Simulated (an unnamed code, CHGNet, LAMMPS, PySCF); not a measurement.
## Rock-salt LiCl, lattice constant a

Reference value: 5.07 Å (measured, static lattice: zero-point anharmonic expansion removed, our sources range from 5.056 to 5.072; as tabulated in Mejia-Rodriguez and Trickey (2018), arXiv:1807.09216).

| level (code) | value (Å) | error (%) |
|---|---|---|
| ionic model joung2008 (rigid ions, set for SPC/E water, LAMMPS) | 5.203 | +2.62 |
| CHGNet 0.3.0 | 5.146 | +1.50 |
| LDA (unnamed code) | 4.964 | -2.09 |
| PBE (unnamed code) | 5.150 | +1.58 |
| r²SCAN (unnamed code) | 5.112 | +0.83 |
| PBE0 (unnamed code) | 5.110 | +0.79 |
| Hartree–Fock (PySCF) | 5.244 ± 0.02 | +3.43 |

Leaving aside ionic model joung2008 (such potentials are often fitted to it): Once the reference is moved by up to 0.28 % (a margin picked here for doubts on the reference and the settings) and values within 0.10 % count as equal, the nearest can be PBE0 (+0.79 %) or r²SCAN (+0.83 %). Among them Hartree–Fock (+3.43 %) misses by most. No level tried lands within 0.5 %.

A ± on a computed value is a rough bar: the spread of its extrapolation, a floor set from checks against published values, or a statistical error. Cutoffs and k meshes differ between the levels. The unnamed code's values are scalar-relativistic, with PAW data made under PBE. The Hartree–Fock value from PySCF is corrected to all-electron, non-relativistic results.

Empirical potentials (ionic model joung2008) are fitted to chosen data: where that held the value shown, agreement is built in, and what lay outside the fit can be far off. Machine-learned potentials (CHGNet 0.3.0) are trained on DFT data: a solid inside that data is no test of them.

Differences are worked out from the printed values.

The unnamed code is an electronic-structure program.
